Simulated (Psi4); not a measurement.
# CH2S (methanethial) at B3LYP/def2-TZVPP

What is the vertical singlet–triplet gap of CH2S (methanethial) at B3LYP/def2-TZVPP? 

Program for the calculation: Psi4 1.11.

2 further runs of the same task are left out: 2 set aside as unsound or not needed.

**Experimental background.**

NIST CCCBDB quotes, for the gas: dipole moment 1.65 D.

How close the calculation comes is told below.

### 1 Starting point

CH2S has 4 atoms, charge 0, and is taken as a singlet. As SMILES, `C=S`. Geometry: relaxed at PBE0-D4/def2-TZVP.

Bond lengths: C1–S2 1.599 Å, C1–H3 1.090 Å, C1–H4 1.090 Å. Angles: S2–C1–H3 122.2°, S2–C1–H4 122.2°, H3–C1–H4 115.6°.

### 2 Energy and forces at B3LYP/def2-TZVPP

Input file ch2s.xyz:

```xyz
4
CH2S
C     -0.096100    -0.033540    -0.040190
S      1.308390     0.456540     0.547110
H     -0.972060    -0.177290     0.593080
H     -0.240220    -0.245710    -1.100000
```

Input file ch2s.py:

```python
import psi4

psi4.set_memory('2200 MB')
psi4.set_num_threads(1)
psi4.set_output_file('output.dat', False)

with open('ch2s.xyz') as f:
    atoms = ''.join(f.readlines()[2:])
mol = psi4.geometry('0 1\n' + atoms + 'symmetry c1')

psi4.set_options({
    'basis': 'def2-TZVPP',
    'reference': 'rks',
    'puream': True,
    'e_convergence': 1e-09,
    'd_convergence': 1e-08,
    'scf_type': 'pk',
    'dft_radial_points': 99,
    'dft_spherical_points': 590,
})

result, w = psi4.gradient("b3lyp", return_wfn=True)
psi4.oeprop(w, "MULLIKEN_CHARGES", "QUADRUPOLE", "LOWDIN_CHARGES")
print('gradient / Eh bohr^-1')
print(result.np.round(6))
print(f'energy = {w.energy():.10f} Eh')
for k, v in sorted(psi4.core.scalar_variables().items()):
    print(f'{k:45s} {v:18.10f}')
```

Command:

```console
$ python ch2s.py
```

output.dat:

```text
[...]
  Running in c1 symmetry.
[...]
  Nuclear repulsion =   45.028301881015267
[...]
  Multiplicity = 1
[...]
  Nalpha       = 12
  Nbeta        = 12
[...]
    Number of basis functions: 101
[...]
   @RKS iter   1:  -437.29681064858528   -1.45557e-01   6.81999e-03 ADIIS/DIIS
[...]
   @RKS iter  10:  -437.51083403369540   -5.78666e-11   1.70091e-09 DIIS
[...]
    Orbital Energies [Eh]
    ---------------------
    Doubly Occupied:
       1A    -88.858019     2A    -10.245525     3A     -7.935499
       4A     -5.898623     5A     -5.896298     6A     -5.888745
       7A     -0.805482     8A     -0.606242     9A     -0.470360
      10A     -0.402768    11A     -0.328400    12A     -0.237212
[...]
  @RKS Final Energy:  -437.51083403369540
   => Energetics <=
    Nuclear Repulsion Energy =             45.0283018810152669
    One-Electron Energy =                -691.6362501647121235
    Two-Electron Energy =                 234.7642661361021794
    DFT Exchange-Correlation Energy =     -25.6671518861007044
    Empirical Dispersion Energy =           0.0000000000000000
    VV10 Nonlocal Energy =                  0.0000000000000000
    Total Energy =                       -437.5108340336954029
[...]
  -Total Gradient:
     Atom            X                  Y                   Z
    ------   -----------------  -----------------  -----------------
       1        0.005416276943     0.001887267512     0.002259376027
       2       -0.004735369954    -0.001651773593    -0.001979491377
       3       -0.000933508664    -0.000062655277     0.001229883785
       4        0.000252563023    -0.000172852088    -0.001509784604
[...]
 Multipole Moments:
 ------------------------------------------------------------------------------------
     Multipole            Electronic (a.u.)      Nuclear  (a.u.)        Total (a.u.)
 ------------------------------------------------------------------------------------
 L = 1.  Multiply by 2.5417464519 to convert [e a0] to [Debye]
 Dipole X            :          2.1516520           -2.7332674           -0.5816154
 Dipole Y            :          0.7507774           -0.9537189           -0.2029415
 Dipole Z            :          0.8997191           -1.1429262           -0.2432071
 Magnitude           :                                                    0.6622775
 L = 2.  Multiply by 1.3450342976 to convert [e a0^2] to [Debye ang]
 Quadrupole XX       :        -60.6147473           47.3617296          -13.2530176
 Quadrupole XY       :        -15.5827782           16.1030830            0.5203048
[...]
  Mulliken Charges: (a.u.)
   Center  Symbol    Alpha    Beta     Spin     Total
       1     C     3.06472  3.06472  0.00000 -0.12945
       2     S     8.06802  8.06802  0.00000 -0.13604
       3     H     0.43363  0.43363  0.00000  0.13274
       4     H     0.43363  0.43363  0.00000  0.13275
   Total alpha = 12.00000, Total beta = 12.00000, Total charge =  0.00000
  Lowdin Charges: (a.u.)
   Center  Symbol    Alpha    Beta     Spin     Total
       1     C     3.15388  3.15388  0.00000 -0.30776
       2     S     7.81928  7.81928  0.00000  0.36144
[...]
```

The script printed:

```text
gradient / Eh bohr^-1
[[ 5.416e-03  1.887e-03  2.259e-03]
 [-4.735e-03 -1.652e-03 -1.979e-03]
 [-9.340e-04 -6.300e-05  1.230e-03]
 [ 2.530e-04 -1.730e-04 -1.510e-03]]
energy = -437.5108340337 Eh
CURRENT ENERGY                                   -437.5108340337
CURRENT REFERENCE ENERGY                         -437.5108340337
DD SOLVATION ENERGY                                 0.0000000000
DFT FUNCTIONAL TOTAL ENERGY                      -437.5108340337
DFT TOTAL ENERGY                                 -437.5108340337
DFT VV10 ENERGY                                     0.0000000000
DFT XC ENERGY                                     -25.6671518861
GRID ELECTRONS ALPHA                               11.9999999970
GRID ELECTRONS BETA                                11.9999999970
GRID ELECTRONS TOTAL                               23.9999999940
NUCLEAR REPULSION ENERGY                           45.0283018810
ONE-ELECTRON ENERGY                              -691.6362501647
PCM POLARIZATION ENERGY                             0.0000000000
PE ENERGY                                           0.0000000000
SCF ITERATION ENERGY                             -437.5108340337
SCF ITERATIONS                                     10.0000000000
SCF TOTAL ENERGY                                 -437.5108340337
TWO-ELECTRON ENERGY                               234.7642661361
XC GRID RADIAL POINTS                              99.0000000000
XC GRID SPHERICAL POINTS                          590.0000000000
XC GRID TOTAL POINTS                           222165.0000000000
```

It took 37 s on 1 thread of Intel Xeon at 2.50GHz (Skylake/Cascade Lake), shared host; peak memory 0.99 GiB.

### 3 The triplet, same level

Input file calc.in:

```
memory 2.2 GB

molecule mol {
  0 3
  C     -0.18160268    -0.06338141    -0.07594809
  S      2.47249876     0.86273556     1.03388806
  H     -1.83692718    -0.33502954     1.12075877
  H     -0.45395001    -0.46432461    -2.07869874
  units bohr
  symmetry c1
  no_reorient
  no_com
}

set globals {
  basis                def2-TZVPP
  reference            uks
  puream               true
  e_convergence        1e-09
  d_convergence        1e-08
  scf_type             pk
  dft_radial_points    99
  dft_spherical_points 590
  maxiter              100
}

e_tot, wfn = gradient('b3lyp', return_wfn=True)
oeprop(wfn, 'MULLIKEN_CHARGES', 'DIPOLE', 'QUADRUPOLE')
```

Command:

```console
$ psi4 -n 1 calc.in calc.out
```

calc.out, cut to the lines that bear on the results:

```text
[...]
  Running in c1 symmetry.
[...]
  Nuclear repulsion =   45.028301976666789
[...]
  Multiplicity = 3
[...]
  Nalpha       = 13
  Nbeta        = 11
[...]
    Number of basis functions: 101
[...]
   @UKS iter   1:  -437.15686927062171   -5.62216e-03   7.81953e-03 ADIIS/DIIS
[...]
   @UKS iter  12:  -437.44636592715727   -2.10321e-12   3.28667e-09 DIIS
[...]
   @S^2 Observed:                2.007013882E+00
[...]
  @UKS Final Energy:  -437.44636592715727
   => Energetics <=
    Nuclear Repulsion Energy =             45.0283019766667891
    One-Electron Energy =                -691.3366047632935079
    Two-Electron Energy =                 234.5446522468984369
    DFT Exchange-Correlation Energy =     -25.6827153874288925
    Empirical Dispersion Energy =           0.0000000000000000
    VV10 Nonlocal Energy =                  0.0000000000000000
    Total Energy =                       -437.4463659271572737
[...]
  -Total Gradient:
     Atom            X                  Y                   Z
    ------   -----------------  -----------------  -----------------
       1        0.051693465298     0.018036886569     0.021611339959
       2       -0.045195829043    -0.015770496860    -0.018898779474
       3       -0.004219728164    -0.001042872919     0.000887106889
       4       -0.002278063450    -0.001223570978    -0.003599732347
[...]
 Multipole Moments:
 ------------------------------------------------------------------------------------
     Multipole            Electronic (a.u.)      Nuclear  (a.u.)        Total (a.u.)
 ------------------------------------------------------------------------------------
 L = 1.  Multiply by 2.5417464519 to convert [e a0] to [Debye]
 Dipole X            :        -36.3785384           36.1794869           -0.1990515
 Dipole Y            :        -12.6935741           12.6241263           -0.0694478
 Dipole Z            :        -15.2118149           15.1285804           -0.0832344
 Magnitude           :                                                    0.2266550
 L = 2.  Multiply by 1.3450342976 to convert [e a0^2] to [Debye ang]
 Quadrupole XX       :       -116.1207949          101.5902512          -14.5305437
 Quadrupole XY       :        -34.6270063           35.0250681            0.3980618
[...]
  Mulliken Charges: (a.u.)
   Center  Symbol    Alpha    Beta     Spin     Total
[...]
```

It took 51 s on 1 thread of Intel Xeon at 2.50GHz (Skylake/Cascade Lake), shared host; peak memory 0.99 GiB.

### 4 Results

At B3LYP/def2-TZVPP:

```
                                        quantity          value
                           singlet: total energy  -437.51083 Eh
                          singlet: dipole moment         1.68 D
                            singlet: HOMO energy       -6.45 eV
                            singlet: LUMO energy       -2.74 eV
                          singlet: HOMO–LUMO gap        3.72 eV
               singlet: largest force on an atom     0.317 eV/Å
                           triplet: total energy  -437.44637 Eh
                          triplet: dipole moment         0.58 D
     triplet: HOMO energy (highest over α and β)       -4.75 eV
      triplet: LUMO energy (lowest over α and β)       -4.55 eV
                                   triplet: ⟨S²⟩          2.007
               triplet: largest force on an atom     3.027 eV/Å
vertical energy of the triplet above the singlet       1.754 eV
```

At this shape the triplet lies 1.75 eV (169 kJ/mol) above the singlet. The largest force (singlet) is 0.32 eV/Å: the shape isn't a stationary point for this species at this level. Mulliken charges (singlet) run from -0.14 on S2 to +0.13 on H4. At B3LYP/def2-TZVPP: The measured dipole moment is 1.65 D (NIST CCCBDB); the computed value is 0.03 D (2.0 %) too high.
